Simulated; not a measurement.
In DFT-LDA with PAW potentials, TiSi₂ in the orthorhombic phase (Fddd; Si on 16f, Ti on 8a) relaxes to a = 4.723 Å, b = 8.122 Å, c = 8.444 Å. Against the elements it lies at -662 meV/atom, with no fitted shifts.

Electronic character: metallic (no gap).

The bulk modulus is 1570 kbar. The highest mode at Γ lies at 445 cm⁻¹.

Measured, for comparison: ΔH_f (eV/atom) -0.59 [room temperature; 298 K; as given in Amanda Wang, Ryan Kingsbury, Matthew McDermott et al., Scientific Reports (2021), doi:10.1038/s41598-021-94550-5] against -0.66. The calculation is for a static lattice.

The cell was relaxed with LDA under the symmetry of its start; of distortions, only those at the zone centre were tested. The run is not spin-polarised. As this level gives no gap, phonon frequencies hold no LO–TO term and depend on the k-mesh and smearing (Fermi–Dirac, 0.1 eV here). The references are the lowest solids computed at this level, not always the standard phases.

Potentials: the later of the program's two PAW sets.
